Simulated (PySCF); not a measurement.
Input for PySCF: R-M06-2X/def2-TZVPPD on SiH4 (SMILES [SiH4]).

```python
from pyscf import gto, dft

mol = gto.M(
    atom='''
    Si    0.16230435    0.04041109    3.90100407
    H     1.56629797   -0.40116955    3.74879635
    H    -0.71063668   -0.79061875    3.04118753
    H     0.04049443    1.45872475    3.49779675
    H    -0.25490484   -0.11130408    5.31357491
    ''',
    basis='def2-tzvppd',
    charge=0, spin=0, verbose=4, max_memory=1800)
mf = dft.RKS(mol, xc='m062x').density_fit(auxbasis='def2-universal-jkfit')
mf.grids.level = 4
mf.conv_tol = 1e-9
mf.max_cycle = 150
mf.kernel()
mf.dip_moment()
```

The log:

```
PySCF version 2.14.0

[INPUT] verbose = 4
[INPUT] num. atoms = 5
[INPUT] num. electrons = 18
[INPUT] charge = 0
[INPUT] spin (= nelec alpha-beta = 2S) = 0
[INPUT] symmetry False subgroup None
[INPUT] Mole.unit = angstrom
[INPUT] Symbol           X                Y                Z      unit          X                Y                Z       unit  Magmom
[INPUT]  1 Si     0.162304350000   0.040411090000   3.901004070000 AA    0.306710770326   0.076365892495   7.371829303114 Bohr   0.0
[INPUT]  2 H      1.566297970000  -0.401169550000   3.748796350000 AA    2.959874192762  -0.758100579015   7.084198398269 Bohr   0.0
[INPUT]  3 H     -0.710636680000  -0.790618750000   3.041187530000 AA   -1.342908699270  -1.494052906446   5.747011525142 Bohr   0.0
[INPUT]  4 H      0.040494430000   1.458724750000   3.497796750000 AA    0.076523382270   2.756590268625   6.609877896894 Bohr   0.0
[INPUT]  5 H     -0.254904840000  -0.111304080000   5.313574910000 AA   -0.481700335426  -0.210334227747  10.041201322260 Bohr   0.0

nuclear repulsion = 21.3352648846874
number of shells = 44
number of NR pGTOs = 145
number of NR cGTOs = 116
basis = def2-tzvppd
ecp = {}


******** <class 'pyscf.df.df_jk.DFRKS'> ********
method = DFRKS
initial guess = minao
damping factor = 0
level_shift factor = 0
DIIS = <class 'pyscf.scf.diis.CDIIS'>
diis_start_cycle = 1
diis_space = 8
diis_damp = 0
SCF conv_tol = 1e-09
SCF conv_tol_grad = None
SCF max_cycles = 150
direct_scf = False
XC library pyscf.dft.libxc version 7.1.2
    S. Lehtola, C. Steigemann, M. J. T. Oliveira, and M. A. L. Marques,  SoftwareX 7, 1–5 (2018)
XC functionals = m062x
    Y. Zhao and D. G. Truhlar,  Theor. Chem. Acc. 120, 215 (2008)
    Y. Zhao and D. G. Truhlar,  Theor. Chem. Acc. 120, 215 (2008)
radial grids:
    Treutler-Ahlrichs [JCP 102, 346 (1995); DOI:10.1063/1.469408] (M4) radial grids

becke partition: Becke, JCP 88, 2547 (1988); DOI:10.1063/1.454033
pruning grids: <function nwchem_prune>
grids dens level: 4
symmetrized grids: False
atomic radii adjust function: <function treutler_atomic_radii_adjust>
small_rho_cutoff = 0
Set gradient conv threshold to 3.16228e-05
Initial guess from minao.
tot grids = 91752
******** <class 'pyscf.df.df.DF'> ********
auxbasis = def2-universal-jkfit
init E= -291.559138603412
  HOMO = -0.386795249945346  LUMO = 0.0130510971201812  gap/eV = 10.88037
cycle= 1 E= -291.850753920629  delta_E= -0.292  |g|= 0.12  |ddm|= 1.46
  HOMO = -0.412670334552047  LUMO = 0.0224018847385477  gap/eV = 11.83892
cycle= 2 E= -291.854619922285  delta_E= -0.00387  |g|= 0.0397  |ddm|= 0.168
  HOMO = -0.405670481821907  LUMO = 0.0237147862176492  gap/eV = 11.68417
cycle= 3 E= -291.854934785004  delta_E= -0.000315  |g|= 0.0126  |ddm|= 0.0451
  HOMO = -0.40688351873856  LUMO = 0.0234263783770068  gap/eV = 11.70933
cycle= 4 E= -291.854970766719  delta_E= -3.6e-05  |g|= 0.00102  |ddm|= 0.00813
  HOMO = -0.406950347740666  LUMO = 0.0234042572807009  gap/eV = 11.71055
cycle= 5 E= -291.854971428679  delta_E= -6.62e-07  |g|= 0.000107  |ddm|= 0.00207
  HOMO = -0.406919724687782  LUMO = 0.0234090316162057  gap/eV = 11.70984
cycle= 6 E= -291.854971435819  delta_E= -7.14e-09  |g|= 2.3e-05  |ddm|= 0.000222
  HOMO = -0.406925553814123  LUMO = 0.0234075736940529  gap/eV = 11.70996
cycle= 7 E= -291.854971436038  delta_E= -2.19e-10  |g|= 3.25e-06  |ddm|= 4.62e-05
  HOMO = -0.406925332411293  LUMO = 0.0234076238283105  gap/eV = 11.70996
Extra cycle  E= -291.854971436042  delta_E= -4.38e-12  |g|= 1.42e-06  |ddm|= 3.55e-06
converged SCF energy = -291.854971436042
Dipole moment(X, Y, Z, Debye):  0.00840,  0.00637,  0.00260
```

Self-consistency was reached.

Cost: around 6 core-seconds (rough).
